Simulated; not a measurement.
**CH2Mg (triplet): correlated methods under varied settings at distance C1–Mg2 = 2.007 Å**

Aim: run CH2Mg (triplet) at one geometry under a spread of methods and options, and see what each costs and gives.

Computed with an electronic-structure code, Gaussian basis. Level: the settings change from run to run.

32 further runs of the same task are left out: 16 for a known fault of the program, 13 that didn't finish, 3 set aside as unsound or not needed. Runs told in other sessions of the task aren't counted.

## 1. The geometry

The geometry derives from a PBE0/def2-TZVP stationary point (not a proven minimum). One bond is set to the value named and the two fragments are kept rigid.

4 atoms, charge 0, spin multiplicity 3.

Atoms are counted from 1 here; the program's logs count them from 0.

Bond lengths: C1–Mg2 2.007 Å, C1–H3 1.089 Å, Mg2–H4 1.696 Å. Angles: Mg2–C1–H3 180.0°, C1–Mg2–H4 180.0°.

## 2. MP2 on UHF/6-31G

in.yaml reads:

```yaml
crystal:
  periodic: [false, false, false]
  atoms:
    - {symbol: C, position_ang: [0.000000, 0.000000, 1.155397]}
    - {symbol: Mg, position_ang: [0.000000, 0.000000, -0.851568]}
    - {symbol: H, position_ang: [0.000000, 0.000000, 2.244181]}
    - {symbol: H, position_ang: [0.000000, 0.000000, -2.548010]}
basis:
  gaussian: {orbitals: 6-31G}
magnetization: {spin_polarized: true, initial_magnetization: 2}
hamiltonian: {pseudopotentials: {relativity: scalar}}
correlation: {method: mp2, electrons: all}
```

Command:

```bash
> dft run in.yaml --threads 1 --pin off --events-out ev --progress --plain --max-ram 2393MiB
```

Log:

```text
Functional definition: HF
  name "HF"
  cite "Fock, Z. Phys. 61, 126 (1930) doi:10.1007/BF01340294"
  parent pbe
  exchange = exact_x
  correlation = 0
323 factors; integrals over basis functions are off by at most 2.6e-4 eV
mean field evaluation 1: about -6497.2537 eV, gradient 8.8e0 eV
mean field evaluation 2: about -6497.2684 eV, gradient 8.8e0 eV
mean field evaluation 4: about -6498.0497 eV, gradient 1.0e0 eV
mean field evaluation 8: about -6498.0651 eV, gradient 1.0e-3 eV
mean field -6498.06514223 eV, -238.7994894301 hartree, gradient 1.3e-6 eV, S^2 2.024609; 0 other end points of the search recorded, 0 dependent functions left out
reference -6498.06514223 eV, -238.7994894301 hartree; 11, 9 occupied and 15, 17 virtual orbitals, 323 factors
second order -1.94637765 eV of doubles, -0.00000000 eV of singles
Total energy: -6500.01151987 eV, -238.8710174893 hartree
Relativity: scalar
```

Wall time 0.18 s (1 thread of Arm Neoverse V1, shared host).

From the report: ⟨S²⟩ of the determinant 2.025 (pure triplet: 2.00).

## 3. CASCI(4,3)/6-31G

in.yaml, as its differences from that of step 2:

```diff
@@ -9,4 +9,6 @@
   gaussian: {orbitals: 6-31G}
-magnetization: {spin_polarized: true, initial_magnetization: 2}
-hamiltonian: {pseudopotentials: {relativity: scalar}}
-correlation: {method: mp2, electrons: all}
+magnetization: {spin_polarized: false, initial_magnetization: 2}
+correlation: {active_space: {window: {electrons: 4, orbitals: 3}, fixed_orbitals: true}}
+accuracy: high
+scf: {lower_state_search: full}
+output: {forces: true}
```

The command is unchanged.

Log, cut to the lines that bear on the results:

```text
Functional definition: HF
  name "HF"
  cite "Fock, Z. Phys. 61, 126 (1930) doi:10.1007/BF01340294"
  parent pbe
[...]
581 factors; integrals over basis functions are off by at most 2.7e-9 eV
[...]
mean field -6489.88086426 eV, -238.4987227622 hartree, gradient 1.1e-8 eV, S^2 2.000000; 4 other end points of the search recorded, 0 dependent functions left out
reference -6489.88086426 eV, -238.4987227622 hartree; 11, 9 occupied and 15, 17 virtual orbitals, 581 factors
state -6489.88086426 eV, -238.4987227622 hartree
[...]
Total energy: -6489.88086426 eV, -238.4987227622 hartree
Atom 0 at     0.000000     0.000000     1.155397 Å, force     0.000000    -0.000000     0.441682 eV/Å
Atom 1 at     0.000000     0.000000    -0.851568 Å, force    -0.000000     0.000000     0.145182 eV/Å
Atom 2 at     0.000000     0.000000     2.244181 Å, force    -0.000000    -0.000000    -0.390055 eV/Å
Atom 3 at     0.000000     0.000000    -2.548010 Å, force     0.000000    -0.000000    -0.196809 eV/Å
Dipole moment:     0.000000     0.000000     0.060385 e Å
```

It took 0.66 s on 1 thread of Arm Neoverse V1, shared host.

From the report: 2 determinants; active occupations 2.00, 1.00, 1.00. With so small a space the active step adds no correlation: the energy is the mean field's.

## 4. CCSD/STO-3G

in.yaml, as its differences from that of step 3:

```diff
@@ -8,7 +8,6 @@
 basis:
-  gaussian: {orbitals: 6-31G}
+  gaussian: {orbitals: STO-3G}
 magnetization: {spin_polarized: false, initial_magnetization: 2}
-correlation: {active_space: {window: {electrons: 4, orbitals: 3}, fixed_orbitals: true}}
-accuracy: high
-scf: {lower_state_search: full}
+hamiltonian: {xc: {name: r2SCAN}}
+correlation: {method: ccsd, electrons: all}
 output: {forces: true}
```

Launched as before.

Log, cut to the lines that bear on the results:

```text
Functional definition: r2SCAN
  name "r2SCAN"
  cite "Furness, Kaplan, Ning, Perdew & Sun, J. Phys. Chem. Lett. 11, 8208 (2020) doi:10.1021/acs.jpclett.0c02405"
  cite "Furness, Kaplan, Ning, Perdew & Sun, J. Phys. Chem. Lett. 11, 9248 (2020) doi:10.1021/acs.jpclett.0c03077"
  parent r2scan
[...]
169 factors; integrals over basis functions are off by at most 4.7e-4 eV
[...]
mean field -6426.13336603 eV, -236.1560454120 hartree, gradient 3.3e-6 eV, S^2 2.000000; 0 other end points of the search recorded, 0 dependent functions left out
[...]
reference -6408.97252511 eV, -235.5253961401 hartree; 11, 9 occupied and 5, 7 virtual orbitals, 169 factors
second order -1.67138278 eV of doubles, -0.31224790 eV of singles
cycle   1  -2.25171383 eV  change   -2.7e-1 eV  update   5.8e-2
[...]
cycle  13  -2.50553564 eV  change    1.1e-6 eV  update   1.7e-6
[...]
Total energy: -6411.47806075 eV, -235.6174728765 hartree
Atom 0 at     0.000000     0.000000     1.155397 Å, force    -0.000000     0.000000    -2.667745 eV/Å
Atom 1 at     0.000000     0.000000    -0.851568 Å, force     0.000000     0.000000    -0.497179 eV/Å
Atom 2 at     0.000000     0.000000     2.244181 Å, force    -0.000000    -0.000000     0.889353 eV/Å
Atom 3 at     0.000000     0.000000    -2.548010 Å, force    -0.000000    -0.000000     2.275571 eV/Å
Dipole moment:    -0.000000     0.000000    -0.142977 e Å
```

It took 2.7 s on 1 thread of Arm Neoverse V1, shared host.

From the report: correlation -2.5055 eV; T1 0.021; largest double amplitude 0.08. The orbitals are Kohn-Sham ones, so correlation energy and T1 don't compare with those on Hartree-Fock orbitals.

## 5. CISDT/STO-3G

in.yaml, as its differences from that of step 4:

```diff
@@ -8,6 +8,6 @@
 basis:
-  gaussian: {orbitals: STO-3G}
+  gaussian: {orbitals: STO-3G, fitting: {mean_field: def2-universal-jkfit}}
 magnetization: {spin_polarized: false, initial_magnetization: 2}
-hamiltonian: {xc: {name: r2SCAN}}
-correlation: {method: ccsd, electrons: all}
-output: {forces: true}
+correlation: {active_space: {ras: {orbitals: [3, 2, 5], electrons: 8, max_holes: 3, max_particles: 3}, fixed_orbitals: true}}
+accuracy: high
+scf: {lower_state_search: off}
```

Launched as before.

Log:

```text
Functional definition: HF
  name "HF"
  cite "Fock, Z. Phys. 61, 126 (1930) doi:10.1007/BF01340294"
  parent pbe
  exchange = exact_x
  correlation = 0
these checks for a lower state are left out or cut short: stability, starts, cluster_reference, orbital_swaps, neighbouring_geometries, increment
223 factors; integrals over basis functions are off by at most 6.5e-3 eV
mean field evaluation 1: about -6408.2556 eV, gradient 1.4e1 eV
mean field evaluation 2: about -6409.0974 eV, gradient 3.1e0 eV
mean field evaluation 4: about -6409.1567 eV, gradient 1.5e-1 eV
mean field -6409.15689361 eV, -235.5321715575 hartree, gradient 3.0e-8 eV, S^2 2.000000; 0 other end points of the search recorded, 0 dependent functions left out
reference -6409.15689361 eV, -235.5321715575 hartree; 11, 9 occupied and 5, 7 virtual orbitals, 223 factors
state -6410.98676130 eV, -235.5994179549 hartree
Total energy: -6410.98676130 eV, -235.5994179549 hartree
Checks for a lower state left out: stability, starts, cluster_reference, orbital_swaps, neighbouring_geometries, increment
```

Run time: 0.6 s. Hardware: 1 thread of Arm Neoverse V1, shared host.

From the report: 2,868 determinants.

## 6. CCSD(T) on UHF/def2-SVP

in.yaml reads:

```yaml
crystal:
  periodic: [false, false, false]
  atoms:
    - {symbol: C, position_ang: [0.000000, 0.000000, 1.155397]}
    - {symbol: Mg, position_ang: [0.000000, 0.000000, -0.851568]}
    - {symbol: H, position_ang: [0.000000, 0.000000, 2.244181]}
    - {symbol: H, position_ang: [0.000000, 0.000000, -2.548010]}
basis:
  gaussian: {orbitals: def2-SVP}
magnetization: {spin_polarized: true, initial_magnetization: 2}
correlation: {method: ccsd_t, electrons: all}
accuracy: high
```

Launched as before.

Log, cut to the lines that bear on the results:

```text
Functional definition: HF
  name "HF"
  cite "Fock, Z. Phys. 61, 126 (1930) doi:10.1007/BF01340294"
  parent pbe
[...]
779 factors; integrals over basis functions are off by at most 3.8e-9 eV
[...]
mean field -6488.04451417 eV, -238.4312381412 hartree, gradient 7.5e-8 eV, S^2 2.021538; 0 other end points of the search recorded, 0 dependent functions left out
reference -6488.04451417 eV, -238.4312381412 hartree; 11, 9 occupied and 31, 33 virtual orbitals, 779 factors
second order -3.49903747 eV of doubles, -0.00000000 eV of singles
cycle   1  -3.99981188 eV  change   -5.0e-1 eV  update   5.3e-2
[...]
cycle  22  -4.20784158 eV  change  -4.9e-10 eV  update   2.4e-9
perturbative correction -0.08149597 eV, -0.0029949216 hartree
Total energy: -6492.33385172 eV, -238.5888683886 hartree
```

Run time: 3.4 s. Hardware: 1 thread of Arm Neoverse V1, shared host.

From the report: ⟨S²⟩ of the determinant 2.022 (pure triplet: 2.00); correlation -4.2893 eV; T1 0.009; largest double amplitude 0.03.

## 7. NEVPT4(SD)(8,6)/6-31G

in.yaml, as its differences from that of step 6:

```diff
@@ -8,5 +8,4 @@
 basis:
-  gaussian: {orbitals: def2-SVP}
-magnetization: {spin_polarized: true, initial_magnetization: 2}
-correlation: {method: ccsd_t, electrons: all}
-accuracy: high
+  gaussian: {orbitals: 6-31G}
+magnetization: {spin_polarized: false, initial_magnetization: 2}
+correlation: {method: fic_nevpt4_sd, electrons: all, active_space: {window: {electrons: 8, orbitals: 6}}}
```

Same command.

Log:

```text
Functional definition: HF
  name "HF"
  cite "Fock, Z. Phys. 61, 126 (1930) doi:10.1007/BF01340294"
  parent pbe
  exchange = exact_x
  correlation = 0
323 factors; integrals over basis functions are off by at most 2.6e-4 eV
mean field evaluation 1: about -6489.2390 eV, gradient 1.1e1 eV
mean field evaluation 2: about -6489.2541 eV, gradient 1.1e1 eV
mean field evaluation 4: about -6489.8762 eV, gradient 1.0e0 eV
mean field evaluation 8: about -6489.8807 eV, gradient 1.0e-3 eV
mean field -6489.88068396 eV, -238.4987161364 hartree, gradient 9.4e-7 eV, S^2 2.000000; 0 other end points of the search recorded, 0 dependent functions left out
reference -6489.88068396 eV, -238.4987161364 hartree; 11, 9 occupied and 15, 17 virtual orbitals, 323 factors
state -6490.45902388 eV, -238.5199697365 hartree
state -6490.45902388 eV, -238.5199697365 hartree; corrected -6492.43231370 eV, -238.5924867998 hartree
Total energy: -6492.43231370 eV, -238.5924867998 hartree
```

Run time: 0.96 s. Hardware: 1 thread of Arm Neoverse V1, shared host.

From the report: 44 determinants; active occupations 2.00, 2.00, 1.98, 1.00, 1.00, 0.02.

## 8. BCCD on UHF/6-31G

in.yaml, as its differences from that of step 7:

```diff
@@ -9,3 +9,4 @@
   gaussian: {orbitals: 6-31G}
-magnetization: {spin_polarized: false, initial_magnetization: 2}
-correlation: {method: fic_nevpt4_sd, electrons: all, active_space: {window: {electrons: 8, orbitals: 6}}}
+magnetization: {spin_polarized: true, initial_magnetization: 2}
+correlation: {method: bccd, electrons: valence, diis_vectors: 12}
+scf: {omitted_lower_state_checks: [cluster_reference]}
```

Launched as before.

Log, cut to the lines that bear on the results:

```text
Functional definition: HF
  name "HF"
  cite "Fock, Z. Phys. 61, 126 (1930) doi:10.1007/BF01340294"
  parent pbe
[...]
323 factors; integrals over basis functions are off by at most 2.6e-4 eV
[...]
mean field -6490.04155215 eV, -238.5046279334 hartree, gradient 1.3e-6 eV, S^2 2.024580; 0 other end points of the search recorded, 0 dependent functions left out
2 core orbitals not correlated: weight in the atoms' cores, before any rotation towards them, 1.000 or more for the frozen orbitals, at most 0.000 for the correlated occupied ones
reference -6490.04155215 eV, -238.5046279334 hartree; 9, 7 occupied and 15, 17 virtual orbitals, 323 factors
second order -1.91594011 eV of doubles, -0.00000000 eV of singles
cycle   1  -2.27741635 eV  change   -3.6e-1 eV  update   5.6e-2
[...]
cycle  11  -2.47842883 eV  change   -9.9e-6 eV  update   1.2e-5
Total energy: -6492.51998098 eV, -238.5957085128 hartree
Checks for a lower state left out: cluster_reference
```

Wall time 0.6 s (1 thread of Arm Neoverse V1, shared host).

From the report: ⟨S²⟩ of the determinant 2.025 (pure triplet: 2.00); correlation -2.4784 eV; largest double amplitude 0.05.

## 9. MRCISD+Q(relaxed)(2,7)/6-31G

in.yaml reads:

```yaml
crystal:
  periodic: [false, false, false]
  atoms:
    - {symbol: C, position_ang: [0.000000, 0.000000, 1.155397]}
    - {symbol: Mg, position_ang: [0.000000, 0.000000, -0.851568]}
    - {symbol: H, position_ang: [0.000000, 0.000000, 2.244181]}
    - {symbol: H, position_ang: [0.000000, 0.000000, -2.548010]}
basis:
  gaussian: {orbitals: 6-31G, fitting: {mean_field: def2-universal-jkfit}}
magnetization: {spin_polarized: false, initial_magnetization: 2}
hamiltonian: {pseudopotentials: {relativity: scalar}}
correlation: {method: fic_mrcisd_q_relaxed, electrons: outside_noble_gas, active_space: {window: {electrons: 2, orbitals: 7}}}
```

Launched as before.

Log, cut to the lines that bear on the results:

```text
Functional definition: HF
  name "HF"
  cite "Fock, Z. Phys. 61, 126 (1930) doi:10.1007/BF01340294"
  parent pbe
[...]
223 factors; integrals over basis functions are off by at most 1.2e-1 eV
[...]
mean field -6497.90414773 eV, -238.7935729913 hartree, gradient 7.0e-7 eV, S^2 2.000000; 0 other end points of the search recorded, 0 dependent functions left out
reference -6497.90414773 eV, -238.7935729913 hartree; 11, 9 occupied and 15, 17 virtual orbitals, 223 factors
state -6498.03219603 eV, -238.7982786795 hartree
contracted CI cycle   1: correlation 0.00000000 eV, 0.0000000000 hartree, residual 1.08e1 eV
contracted CI cycle   2: correlation -2.17430481 eV, -0.0799042278 hartree, residual 2.44e0 eV
contracted CI cycle   3: correlation -2.32264923 eV, -0.0853557848 hartree, residual 8.49e-1 eV
contracted CI cycle   4: correlation -2.34150179 eV, -0.0860486035 hartree, residual 3.01e-1 eV
contracted CI cycle   5: correlation -2.34410912 eV, -0.0861444213 hartree, residual 1.09e-1 eV
contracted CI cycle   6: correlation -2.34448030 eV, -0.0861580618 hartree, residual 5.07e-2 eV
contracted CI cycle   7: correlation -2.34456018 eV, -0.0861609973 hartree, residual 1.89e-2 eV
contracted CI cycle   8: correlation -2.34457063 eV, -0.0861613813 hartree, residual 6.04e-3 eV
contracted CI cycle   9: correlation -2.34457158 eV, -0.0861614162 hartree, residual 1.69e-3 eV
contracted CI cycle  10: correlation -2.34457166 eV, -0.0861614193 hartree, residual 6.52e-4 eV
state -6498.03219603 eV, -238.7982786795 hartree; corrected -6500.52616651 eV, -238.8899304043 hartree
WARN: 3 active orbitals are nearly empty or full. The corrections depend on them more than the energy does, and are more stable in an active space without them
Total energy: -6500.52616651 eV, -238.8899304043 hartree
Relativity: scalar
```

Run time: 1.2 s. Hardware: 1 thread of Arm Neoverse V1, shared host.

From the report: 8 determinants; active occupations 1.00, 1.00, 0.00, 0.00, 0.00, 0.00, 0.00. The report marks this result as in doubt.

## 10. BCCD(T) on ROHF/6-31G

in.yaml reads:

```yaml
crystal:
  periodic: [false, false, false]
  atoms:
    - {symbol: C, position_ang: [0.000000, 0.000000, 1.155397]}
    - {symbol: Mg, position_ang: [0.000000, 0.000000, -0.851568]}
    - {symbol: H, position_ang: [0.000000, 0.000000, 2.244181]}
    - {symbol: H, position_ang: [0.000000, 0.000000, -2.548010]}
basis:
  gaussian: {orbitals: 6-31G}
magnetization: {spin_polarized: false, initial_magnetization: 2}
correlation: {method: bccd_t, electrons: valence, diis_vectors: 4}
output: {forces: true}
```

The command is unchanged.

Log, cut to the lines that bear on the results:

```text
Functional definition: HF
  name "HF"
  cite "Fock, Z. Phys. 61, 126 (1930) doi:10.1007/BF01340294"
  parent pbe
[...]
323 factors; integrals over basis functions are off by at most 2.6e-4 eV
[...]
mean field -6489.88068396 eV, -238.4987161364 hartree, gradient 9.4e-7 eV, S^2 2.000000; 0 other end points of the search recorded, 0 dependent functions left out
2 core orbitals not correlated: weight in the atoms' cores, before any rotation towards them, 1.000 or more for the frozen orbitals, at most 0.000 for the correlated occupied ones
reference -6489.88068396 eV, -238.4987161364 hartree; 9, 7 occupied and 15, 17 virtual orbitals, 323 factors
second order -1.94873784 eV of doubles, -0.08122793 eV of singles
cycle   1  -2.44416005 eV  change   -4.1e-1 eV  update   5.9e-2
[...]
cycle  14  -2.63860525 eV  change   -9.9e-8 eV  update   1.2e-6
perturbative correction -0.04232101 eV, -0.0015552684 hartree
[...]
Total energy: -6492.56161022 eV, -238.5972383591 hartree
Atom 0 at     0.000000     0.000000     1.155397 Å, force    -0.000000     0.000000     0.120823 eV/Å
Atom 1 at     0.000000     0.000000    -0.851568 Å, force    -0.000000    -0.000000    -0.060444 eV/Å
Atom 2 at     0.000000     0.000000     2.244181 Å, force    -0.000000    -0.000000     0.369633 eV/Å
Atom 3 at     0.000000     0.000000    -2.548010 Å, force    -0.000000    -0.000000    -0.430012 eV/Å
Dipole moment:    -0.000000     0.000000     0.095036 e Å
```

It took 1.8 s on 1 thread of Arm Neoverse V1, shared host.

From the report: correlation -2.6809 eV; largest double amplitude 0.05.

## 11. All runs side by side

Where basis and cores are those of an earlier FCI/6-31G run (-6492.4976 eV), and the records show the same count of frozen orbitals and kind of state, the miss against it is given; a blank cell means that this couldn't be shown. † marks a result that the program doubts.

```csv
level,correlated,functions,energy (eV),from FCI (meV),time
MP2 on UHF/6-31G (relativity set),all,26,-6500.0115,,0.18 s
"CASCI(4,3)/6-31G",,26,-6489.8809,2616.7,0.66 s
CCSD/STO-3G (on r2SCAN orbitals),all,16,-6411.4781,,2.7 s
CISDT/STO-3G,outside noble gas,16,-6410.9868,,0.6 s
CCSD(T) on UHF/def2-SVP,all,42,-6492.3339,,3.4 s
"NEVPT4(SD)(8,6)/6-31G",all,26,-6492.4323,,0.96 s
BCCD on UHF/6-31G,valence,26,-6492.5200,,0.6 s
"MRCISD+Q(relaxed)(2,7)/6-31G (relativity set) †",outside noble gas,26,-6500.5262,,1.2 s
BCCD(T) on ROHF/6-31G,valence,26,-6492.5616,,1.8 s
```

## 12. What came out

```
quantity                                      value
    runs                                          9
quickest  MP2 on UHF/6-31G (relativity set), 0.18 s
 slowest             CCSD(T) on UHF/def2-SVP, 3.4 s
```

**Reading.** Total energies in different bases, with other cores or another treatment of relativity can't be set against each other. CCSD(T) on UHF/def2-SVP took 19 times as long as MP2 on UHF/6-31G (relativity set); the jobs differ in more than the method. Hartree-Fock, CASSCF and CASCI lack dynamic correlation by design.
